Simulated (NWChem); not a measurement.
**C2H5F (SMILES CCF): wB97X/aug-cc-pVDZ**

We compute energy and gradient of C2H5F. 

Program for the calculation: NWChem 7.3.0.

1 further run of the same task is left out (set aside as unsound or not needed).

**What was measured.**

NIST CCCBDB quotes, for the gas: dipole moment 1.96 D.

The results are compared with them further down.

**1. The system as given**

C2H5F has 8 atoms, charge 0, and is taken as a singlet. As SMILES, `CCF`. The coordinates come from a PBE0-D4/def2-TZVP relaxation.

Bond lengths: C1–C2 1.504 Å, C2–F3 1.386 Å, C1–H4 1.093 Å, C1–H5 1.092 Å, C1–H6 1.091 Å, C2–H7 1.094 Å, C2–H8 1.094 Å. Some angles: C1–C2–F3 110.1°, C1–C2–H7 111.6°, C1–C2–H8 111.6°, F3–C2–H7 107.4°, F3–C2–H8 107.4°, C2–C1–H4 109.9°, C2–C1–H5 110.8°, C2–C1–H6 110.8°, H7–C2–H8 108.6°, H4–C1–H5 108.4°.

**2. Energy and forces at wB97X/aug-cc-pVDZ**

Input file geom.xyz:

```xyz
8

C     -0.431700     0.566900    -0.264600
C      0.378400    -0.599100     0.230500
F      1.663300    -0.186400     0.546500
H     -1.443900     0.237400    -0.512600
H      0.018600     0.998500    -1.160400
H     -0.500300     1.343000     0.499800
H      0.464000    -1.381500    -0.529800
H     -0.056300    -1.036000     1.134800
```

Input file run.py:

```python
from ase.io import read
from ase.calculators.nwchem import NWChem

atoms = read('geom.xyz')

calc = NWChem(
    label='geom',
    theory='dft',
    memory='2200 mb',
    basis='aug-cc-pVDZ',
    basispar='spherical bse',
    dft={'xc': 'wb97x', 'mult': '1', 'grid': 'fine', 'convergence': 'energy 1e-08', 'iterations': '100', 'mulliken': None},
)
atoms.calc = calc

forces = atoms.get_forces()
e = atoms.get_potential_energy()
print(f"E = {e:.6f} eV")
print("forces (eV/A):")
for s, f in zip(atoms.symbols, forces):
    print(f"{s:2s} {f[0]:10.5f} {f[1]:10.5f} {f[2]:10.5f}")
print("dipole (e A):", atoms.get_dipole_moment().round(4))
```

On the command line:

```console
$ export ASE_NWCHEM_COMMAND="nwchem PREFIX.nwi > PREFIX.nwo"
$ python run.py
```

What it wrote:

```text
E = -4871.871620 eV
forces (eV/A):
C     0.01430    0.04823   -0.00848
C    -0.45750   -0.15437   -0.10891
F     0.54914    0.17406    0.13524
H    -0.18903   -0.08387   -0.04165
H     0.09395    0.07868   -0.17766
H    -0.01054    0.14959    0.15864
H     0.05039   -0.13982   -0.14074
H    -0.05070   -0.07245    0.18358
dipole (e A): [-0.3872 -0.0795 -0.1045]
```

The calculator wrote geom.nwi:

```
title "geom"

permanent_dir geom

scratch_dir geom

start geom

geometry units angstrom nocenter noautosym noautoz
  C  -4.3169999999999997e-01 5.6689999999999996e-01 -2.6460000000000000e-01
  C  3.7840000000000001e-01 -5.9909999999999997e-01 2.3050000000000001e-01
  F  1.6633000000000000e+00 -1.8640000000000001e-01 5.4649999999999999e-01
  H  -1.4439000000000000e+00 2.3740000000000000e-01 -5.1259999999999994e-01
  H  1.8599999999999998e-02 9.9850000000000005e-01 -1.1604000000000001e+00
  H  -5.0029999999999997e-01 1.3430000000000000e+00 4.9980000000000002e-01
  H  4.6400000000000002e-01 -1.3815000000000000e+00 -5.2980000000000005e-01
  H  -5.6300000000000003e-02 -1.0360000000000000e+00 1.1348000000000000e+00
end

memory 2200 mb

basis spherical bse noprint
   * library aug-cc-pVDZ
end

dft
  xc wb97x
  mult 1
  grid fine
  convergence energy 1e-08
  iterations 100
  mulliken
end

task dft gradient
```

geom.nwo, shortened:

```text
[...]
          Wavefunction type:  closed shell.
          No. of atoms     :     8
          No. of electrons :    26
[...]
          Charge           :     0
          Spin multiplicity:     1
[...]
          AO basis - number of functions:   114
[...]
              XC Information
              --------------
                       wb97x  Method XC Functional
                     Hartree-Fock (Exact) Exchange  1.000
                         wb97x Exchange Functional  1.000
                      wb97x Correlation Functional  1.000
[...]
 d= 0,ls=0.0,diis     1   -178.9891235110 -2.58D+02  1.06D-02  4.41D-01     8.5
[...]
 d= 0,ls=0.0,diis     8   -179.0379812142 -5.51D-09  1.01D-06  4.86D-09    65.8
         Total DFT energy =     -179.037981214228
      One electron energy =     -402.123861944090
           Coulomb energy =      166.802307926195
    Exchange-Corr. energy =      -23.132402067750
 Nuclear repulsion energy =       79.415974871417
[...]
  wavefunction    = closed shell
[...]
                         DFT ENERGY GRADIENTS
    atom               coordinates                        gradient
                 x          y          z           x          y          z
   1 C      -0.815795   1.071286  -0.500021   -0.000278  -0.000938   0.000165
   2 C       0.715072  -1.132135   0.435582    0.008897   0.003002   0.002118
   3 F       3.143181  -0.352245   1.032735   -0.010679  -0.003385  -0.002630
   4 H      -2.728575   0.448621  -0.968674    0.003676   0.001631   0.000810
   5 H       0.035149   1.886891  -2.192838   -0.001827  -0.001530   0.003455
   6 H      -0.945430   2.537902   0.944485    0.000205  -0.002909  -0.003085
   7 H       0.876833  -2.610656  -1.001177   -0.000980   0.002719   0.002737
   8 H      -0.106392  -1.957756   2.144461    0.000986   0.001409  -0.003570
[...]
```

It took 1.8 min on 1 thread of Intel Xeon Platinum 8488C (Sapphire Rapids), shared host; peak memory 0.12 GiB.

**3. Summary of results**

Level: wB97X/aug-cc-pVDZ.

```
                quantity          value
            total energy  -179.03798 Eh
           dipole moment         1.96 D
             HOMO energy      -11.90 eV
             LUMO energy        1.18 eV
           HOMO–LUMO gap       13.08 eV
largest force on an atom     0.592 eV/Å
```

In words: The largest force is 0.59 eV/Å: the shape isn't a stationary point for this species at this level. The measured dipole moment is 1.96 D (NIST CCCBDB); the computed value is within 0.01 D.
